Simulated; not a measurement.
# Cohesive energy of some main-group oxides

Method: PBEsol (plane waves, PAW). References are measured values corrected to a static lattice. The table is a random draw of 6 from 9 solids with such references.

Values in eV/atom.

```csv
solid,reference,PBEsol,error (eV/atom)
rock-salt BaO,5.08,5.35,+0.27
corundum (α-Al2O3),6.43,6.65,+0.22
rock-salt CaO,5.53,5.79,+0.26
rock-salt CdO,3.23,3.36,+0.13
rock-salt MgO,5.2,5.32,+0.12
rock-salt SrO,5.23,5.41,+0.18
```

Over these 6 solids the mean error is +0.20 eV/atom, the mean absolute error 0.20 eV/atom (median 0.20 eV/atom), and the worst case rock-salt BaO at +0.27 eV/atom; the value is above the reference in 6 of 6 cases. Over all 9, from unrounded values, the mean error is +0.19 eV/atom and the mean absolute error 0.19 eV/atom (median 0.18 eV/atom).

All these references are brought to a static lattice.

Spin–orbit coupling is left out, also for the solids with elements from indium on (rock-salt BaO); its size isn't shown.

Differences are worked out from the printed values.

Free atoms are spin-polarised, in the lowest state found; at levels without +SOC their spin–orbit coupling is left out. Each level is taken at its own relaxed cell. The program's density-functional and Hartree–Fock values are scalar-relativistic unless marked +SOC, with PAW data made under PBE.

The program's runs of these crystals have no spin polarisation.

Not in this set, of the main-group oxides with a reference value in our tables and a result at some level: 2 for the spin–orbit terms of free Br, In, Sn, Te, I and atoms past barium, a cut that leaves lighter open-shell atoms' terms in the errors. These can be a level's best or worst cases. At least 3 more with a reference value are held back for tests. Solids without a released value at any level aren't counted. Layered and molecular crystals are counted apart.

References as tabulated in Mejia-Rodriguez and Trickey (2018), arXiv:1807.09216. Worked out here from the CRC Handbook's enthalpies at 298 K, with a Debye model for the thermal and zero-point parts: BaO, Al2O3, CaO, CdO, SrO.
